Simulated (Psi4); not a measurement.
# B3LYP/6-31G(d) (spherical functions) run of C3H8 (propane)

Aim: the energy change on altering one bond length of C3H8 (propane) at B3LYP/6-31G* (spherical functions), from 2 runs. 

Program for the calculation: Psi4 1.11.

**The experiment to reproduce.**

From NIST CCCBDB, for the gas: dipole moment 0.08 D.

How close the calculation comes is told below.

### Step 1. The structure to begin with

The species is C3H8 (11 atoms), meant as a singlet with charge 0. SMILES: `CCC`. The shape is that of a PBE0-D4/def2-TZVP optimisation.

Bond lengths: C1–C2 1.519 Å, C2–C3 1.519 Å, C1–H4 1.094 Å, C1–H5 1.094 Å, C1–H6 1.093 Å, C2–H7 1.095 Å, C2–H8 1.095 Å, C3–H9 1.093 Å, C3–H10 1.094 Å, C3–H11 1.094 Å. Some angles: C1–C2–C3 112.7°, C1–C2–H7 109.5°, C1–C2–H8 109.5°, C3–C2–H7 109.5°, C3–C2–H8 109.5°, C2–C1–H4 111.1°, C2–C1–H5 111.1°, C2–C1–H6 111.7°, C2–C3–H9 111.7°, C2–C3–H10 111.0°.

### Step 2. The energy at B3LYP/6-31G(d) (spherical functions)

The input, job.py:

```python
import psi4

psi4.set_memory('1600 MB')
psi4.set_num_threads(1)
psi4.set_output_file('psi4.out', False)

geom = psi4.geometry("""
0 1
C     -0.832500     0.724300    -0.658500
C     -0.124000     0.185100     0.572600
C      0.924300    -0.861400     0.234500
H     -1.340400    -0.077400    -1.202300
H     -0.122300     1.189000    -1.348600
H     -1.581700     1.475200    -0.396800
H      0.347000     1.012100     1.114700
H     -0.861000    -0.244700     1.259400
H      1.423000    -1.237800     1.130800
H      1.692700    -0.448800    -0.425700
H      0.475000    -1.715700    -0.280200
symmetry c1
no_reorient
no_com
""")

options = {'basis': '6-31G*', 'puream': True, 'e_convergence': 1e-09, 'd_convergence': 1e-08, 'scf_type': 'pk', 'dft_radial_points': 99, 'dft_spherical_points': 590}
psi4.set_options(options)

energy_value, wavefunction = psi4.energy("b3lyp", return_wfn=True)
psi4.oeprop(wavefunction, "LOWDIN_CHARGES", "MAYER_INDICES", "QUADRUPOLE")
print(f'b3lyp energy: {energy_value:.10f} Eh')
```

Command:

```console
$ python job.py
```

psi4.out:

```text
[...]
  Running in c1 symmetry.
[...]
  Nuclear repulsion =   82.789000547304880
[...]
  Multiplicity = 1
[...]
  Nalpha       = 13
  Nbeta        = 13
[...]
    Number of basis functions: 58
[...]
   @RKS iter   1:  -118.80608971837702   -2.73926e-01   1.34947e-02 DIIS/ADIIS
[...]
   @RKS iter   9:  -119.14189718052502   -7.80176e-12   4.60077e-09 DIIS
[...]
    Orbital Energies [Eh]
    ---------------------
    Doubly Occupied:
       1A    -10.168784     2A    -10.160045     3A    -10.160011
       4A     -0.778043     5A     -0.676897     6A     -0.580512
       7A     -0.454030     8A     -0.433611     9A     -0.394589
      10A     -0.376798    11A     -0.333935    12A     -0.333119
      13A     -0.323723
[...]
  @RKS Final Energy:  -119.14189718052502
   => Energetics <=
    Nuclear Repulsion Energy =             82.7890005473048802
    One-Electron Energy =                -322.2760933418720697
    Two-Electron Energy =                 135.9738250935683936
    DFT Exchange-Correlation Energy =     -15.6286294795262055
    Empirical Dispersion Energy =           0.0000000000000000
    VV10 Nonlocal Energy =                  0.0000000000000000
    Total Energy =                       -119.1418971805250067
[...]
 Multipole Moments:
 ------------------------------------------------------------------------------------
     Multipole            Electronic (a.u.)      Nuclear  (a.u.)        Total (a.u.)
 ------------------------------------------------------------------------------------
 L = 1.  Multiply by 2.5417464519 to convert [e a0] to [Debye]
 Dipole X            :          0.2994782           -0.3040569           -0.0045788
 Dipole Y            :         -0.4465452            0.4533453            0.0068001
 Dipole Z            :         -1.3829115            1.4038775            0.0209660
 Magnitude           :                                                    0.0225118
 L = 2.  Multiply by 1.3450342976 to convert [e a0^2] to [Debye ang]
 Quadrupole XX       :        -86.2597840           70.2339106          -16.0258734
 Quadrupole XY       :         49.0990646          -48.8588871            0.2401775
[...]
```

Standard output:

```text
b3lyp energy: -119.1418971805 Eh
```

Run time: 7.5 s. Hardware: 1 thread of AMD EPYC 9R45 (Zen 5), shared host; peak memory 1.2 GiB.

### Step 3. The distorted shape at the same level

The input, job.inp:

```
memory 1600 mb

molecule {
  0 1
  C     -0.233118     0.123558    -0.867868
  C      0.475382    -0.415642     0.363232
  C      1.523682    -1.462142     0.025132
  H     -0.741018    -0.678142    -1.411668
  H      0.477082     0.588258    -1.557968
  H     -1.581700     1.475200    -0.396800
  H      0.946382     0.411358     0.905332
  H     -0.261618    -0.845442     1.050032
  H      2.022382    -1.838542     0.921432
  H      2.292082    -1.049542    -0.635068
  H      1.074382    -2.316442    -0.489568
  units angstrom
  symmetry c1
  no_reorient
  no_com
}

set {
  basis                6-31G*
  puream               true
  e_convergence        1e-09
  d_convergence        1e-08
  scf_type             pk
  dft_radial_points    99
  dft_spherical_points 590
}

e, wfn = energy('b3lyp', return_wfn=True)
oeprop(wfn, 'MULLIKEN_CHARGES', 'DIPOLE', 'QUADRUPOLE', title='B3LYP')
```

Command:

```console
$ psi4 -n 1 job.inp job.out
```

job.out, shortened:

```text
[...]
  Running in c1 symmetry.
[...]
  Nuclear repulsion =   80.637673575594860
[...]
  Multiplicity = 1
[...]
  Nalpha       = 13
  Nbeta        = 13
[...]
    Number of basis functions: 58
[...]
   @RKS iter   1:  -118.57175173230665   -2.62168e-01   1.46310e-02 ADIIS/DIIS
[...]
   @RKS iter  12:  -119.01899542193705   -8.52651e-13   9.57422e-10 DIIS
[...]
    Orbital Energies [Eh]
    ---------------------
    Doubly Occupied:
       1A    -10.221563     2A    -10.182434     3A    -10.175017
       4A     -0.788931     5A     -0.676135     6A     -0.586853
       7A     -0.467444     8A     -0.426959     9A     -0.392165
      10A     -0.390939    11A     -0.348224    12A     -0.335578
      13A     -0.264703
[...]
  @RKS Final Energy:  -119.01899542193705
   => Energetics <=
    Nuclear Repulsion Energy =             80.6376735755948602
    One-Electron Energy =                -317.6561366029658871
    Two-Electron Energy =                 133.4905566317235639
    DFT Exchange-Correlation Energy =     -15.4910890262895968
    Empirical Dispersion Energy =           0.0000000000000000
    VV10 Nonlocal Energy =                  0.0000000000000000
    Total Energy =                       -119.0189954219370492
[...]
 Multipole Moments:
 ------------------------------------------------------------------------------------
     Multipole            Electronic (a.u.)      Nuclear  (a.u.)        Total (a.u.)
 ------------------------------------------------------------------------------------
 L = 1.  Multiply by 2.5417464519 to convert [e a0] to [Debye]
 Dipole X            :        -27.5983562           28.0126387            0.4142825
 Dipole Y            :         27.5277887          -27.9276010           -0.3998123
 Dipole Z            :          8.4756287           -8.4873269           -0.0116983
 Magnitude           :                                                    0.5758617
 L = 2.  Multiply by 1.3450342976 to convert [e a0^2] to [Debye ang]
 Quadrupole XX       :       -125.1523949          108.3895722          -16.7628227
 Quadrupole XY       :         87.4309746          -86.6971735            0.7338011
[...]
  Mulliken Charges: (a.u.)
   Center  Symbol    Alpha    Beta     Spin     Total
[...]
```

Wall time 9.3 s (1 thread of AMD EPYC 9R45 (Zen 5), shared host); peak memory 1.2 GiB.

### Step 4. Results

Level: B3LYP/6-31G* (spherical functions).

```
                                                         quantity          value
                                        first shape: total energy  -119.14190 Eh
                                       first shape: dipole moment         0.06 D
                                         first shape: HOMO energy       -8.81 eV
                                         first shape: LUMO energy        2.63 eV
                                       first shape: HOMO–LUMO gap       11.44 eV
                                    distorted shape: total energy  -119.01900 Eh
                                   distorted shape: dipole moment         1.46 D
                                     distorted shape: HOMO energy       -7.20 eV
                                     distorted shape: LUMO energy       -1.33 eV
                                   distorted shape: HOMO–LUMO gap        5.87 eV
energy change with the C1–H6 bond stretched from 1.093 to 1.967 Å       3.344 eV
```

In words: With the C1–H6 bond stretched from 1.093 to 1.967 Å the energy rises by 3.34 eV (323 kJ/mol). The first shape isn't relaxed at this level, so the change isn't measured from a minimum. A restricted reference can't describe the breaking bond well at this length. Experiment gives 0.08 D for the dipole moment (NIST CCCBDB), so the computed value is 0.02 D (28 %) too low.
